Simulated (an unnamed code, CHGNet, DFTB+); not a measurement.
# Equilibrium lattice constant a of bcc Fe: levels of theory against measurement

Reference value: 2.853 Å (measured, static lattice: zero-point anharmonic expansion removed; as tabulated in Mejia-Rodriguez and Trickey (2018), arXiv:1807.09216).

### Question
What do GFN1-xTB, CHGNet-r²SCAN, LDA, PBE, PBE-D3(BJ), r²SCAN-D4, HSE06 give, and how far is each from the reference?

### Answer

```json
[
 {"level (code)": "GFN1-xTB (DFTB+)", "value (Å)": "2.843", "error (%)": "-0.35"},
 {"level (code)": "CHGNet-r²SCAN (CHGNet)", "value (Å)": "2.868", "error (%)": "+0.53"},
 {"level (code)": "LDA (unnamed code)", "value (Å)": "2.750", "error (%)": "-3.61"},
 {"level (code)": "PBE (unnamed code)", "value (Å)": "2.831", "error (%)": "-0.77"},
 {"level (code)": "PBE-D3(BJ) (unnamed code)", "value (Å)": "2.807", "error (%)": "-1.61"},
 {"level (code)": "r²SCAN-D4 (unnamed code)", "value (Å)": "2.859", "error (%)": "+0.21"},
 {"level (code)": "HSE06 (unnamed code)", "value (Å)": "2.912", "error (%)": "+2.07"}
]
```

Nearest, and too close to rank with a margin of 0.10 % (twice that across the reference) picked here for doubts on the reference and the settings: r²SCAN-D4 (+0.21 %), GFN1-xTB (-0.35 %). LDA (-3.61 %) misses by most. Within 0.5 %: GFN1-xTB, r²SCAN-D4.

Spin-polarised runs: LDA (parallel moments), PBE (parallel moments), PBE-D3(BJ) (parallel moments), r²SCAN-D4 (parallel moments), HSE06 (parallel moments). GFN1-xTB was run without spin polarisation, so its value is for non-magnetic iron, while real bcc Fe is ferromagnetic: its closeness to the reference is no sign that it describes the metal well. The method was also fitted mainly to molecules. Cutoffs and k meshes differ between the levels. The unnamed code's density-functional and Hartree–Fock values are scalar-relativistic unless marked +SOC, with PAW data made under PBE.

Machine-learned potentials (CHGNet-r²SCAN) are trained on DFT data, which may include these solids.

Differences are worked out from the printed values.

The unnamed code is a program for electronic structure.
